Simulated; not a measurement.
## BaTiO$_{3}$: computed property card

BaTiO3:
```xyz
5
Lattice="3.9852 0.0000 0.0000 0.0000 3.9852 0.0000 0.0000 0.0000 4.2025" Properties=species:S:1:pos:R:3 pbc="T T T"
Ba     0.0000     0.0000     4.1929
Ti     1.9926     1.9926     2.0191
O      1.9926     1.9926     0.2072
O      0.0000     1.9926     2.2222
O      1.9926     0.0000     2.2222
```

Space group P4mm (No. 99); conventional cell a = 3.9852 Å, b = 3.9852 Å, c = 4.2025 Å, α = 90.00°, β = 90.00°, γ = 90.00°.

Method: the unnamed program at the PBE level (PAW). Structure relaxed to zero pressure with the same functional. Other levels are named where they apply.

Cell and energy:

| Item | Value |
|---|---|
| Volume per atom | 13.35 Å³ |
| Density | 5.80 g/cm³ |
| Formation energy from the elements (no fitted shifts) | -3.08 eV/atom |

Electronic structure:

| Item | Result |
|---|---|
| Band gap | 1.84 eV (indirect) |
| Valence-band maximum | at A |
| Conduction-band minimum | at Γ |
| Smallest direct gap on the standard path | 2.39 eV |
| Electron effective mass | 0.45, 0.45, 9.2 mₑ (principal values) |
| Electron effective mass with spin–orbit coupling | 0.45, 0.45, 9.2 mₑ (principal values) |
| Hole effective mass | 0.87, 0.87, 27 mₑ (principal values) |
| Hole effective mass with spin–orbit coupling | 0.87, 0.87, 26 mₑ (principal values) |
| HSE06 gap on the PBE cell | 3.29 eV |
| Gap with spin–orbit coupling | 1.84 eV |

Mechanics:

| Item | Result |
|---|---|
| Bulk modulus (Birch–Murnaghan fit) | 78.6 GPa |
| Pressure derivative B′ | 13.2 |

Dielectric response:

| Quantity | Result |
|---|---|
| Electronic dielectric constant ε∞ (DFPT) | 6.14 (xx = yy), 5.15 (zz) |
| Born charges (a third of the trace) | Ba +2.79, Ti +6.17, O -3.16 to -2.63 e |
| Largest static χ(2) component | 32 pm/V |

Phonons:

| Quantity | Value |
|---|---|
| Highest zone-centre frequency (without LO–TO term) | 570 cm⁻¹ |
| Zone-centre stability | unstable, softest mode 130i cm⁻¹ |

Charges:

| Property | Value |
|---|---|
| Bader charges | Ba +1.54, Ti +2.19, O -1.26 to -1.21 e |

Measured values beside these (the calculation is for a static lattice, so differences also hold thermal and zero-point effects unless the basis says static lattice):

| quantity | measured | PBE | basis and source |
|---|---|---|---|
| gap (eV) | 3.26 | 1.84 (1.84 with spin–orbit coupling); HSE06 3.29 | optical gap; temperature not stated; as given in Jiangang He, Cesare Franchini, Journal of Physics Condensed Matter (2017), arXiv:1706.08159 |

Symmetry was held in the PBE relaxation. No spin polarisation was allowed. The references are the lowest solids computed at this level, not always the standard phases (solids in place of the gases). Scalar-relativistic: spin–orbit coupling is off unless named, which matters more the heavier the elements.

Potentials: the later of the program's two PAW sets.
